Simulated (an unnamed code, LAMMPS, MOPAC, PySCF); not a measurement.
Cubic BN, equilibrium lattice constant a

Reference value: 3.593 Å (measured, corrected for zero-point motion; as tabulated in Goldzak et al. (2022), arXiv:2208.04865).

```
level (code)                                 value (Å)
----------------------------------------  ------------
ExTeP BN.extep (LAMMPS)                          3.557
MNDO semi-empirical Hartree-Fock (MOPAC)         3.689
PBE (unnamed code)                                     3.625
PBEsol-D3(BJ) (unnamed code)                           3.593
r²SCAN-D4 (unnamed code)                                   …
PBE0 (unnamed code)                                        …
CCSD (PySCF)                              3.594 ± 0.02
```

Fill in the missing entries.


- r²SCAN-D4 (unnamed code), value (Å): 3.603
- PBE0 (unnamed code), value (Å): 3.597

Errors against the reference: ExTeP BN.extep -1.00 %, MNDO semi-empirical Hartree-Fock (MOPAC) +2.67 %, PBE +0.89 %, PBEsol-D3(BJ) 0.00 %, r²SCAN-D4 +0.28 %, PBE0 +0.11 %, CCSD +0.03 %.

Once the reference is moved by up to 0.11 % (a margin picked here for doubts on the reference and the settings) and values within 0.10 % count as equal, the nearest can be PBEsol-D3(BJ) (0.00 %), CCSD (+0.03 %) or PBE0 (+0.11 %). Farthest off among them: MNDO semi-empirical Hartree-Fock (MOPAC) (+2.67 %). Within 0.5 %: PBEsol-D3(BJ), r²SCAN-D4, PBE0, CCSD.

A ± on a computed value is a rough bar: the spread of its extrapolation, a floor set from checks against published values, or a statistical error. MNDO semi-empirical Hartree-Fock (MOPAC): the method was fitted mainly to molecules. MNDO semi-empirical Hartree-Fock (MOPAC): the run uses a supercell at the zone centre in place of a k mesh. Cutoffs and k meshes differ between the levels. The unnamed code's density-functional and Hartree–Fock values are scalar-relativistic unless marked +SOC, with PAW data made under PBE.

Empirical potentials (ExTeP BN.extep) are fitted to chosen data: where that held the value shown, agreement is built in, and what lay outside the fit can be far off.

Differences are worked out from the printed values.
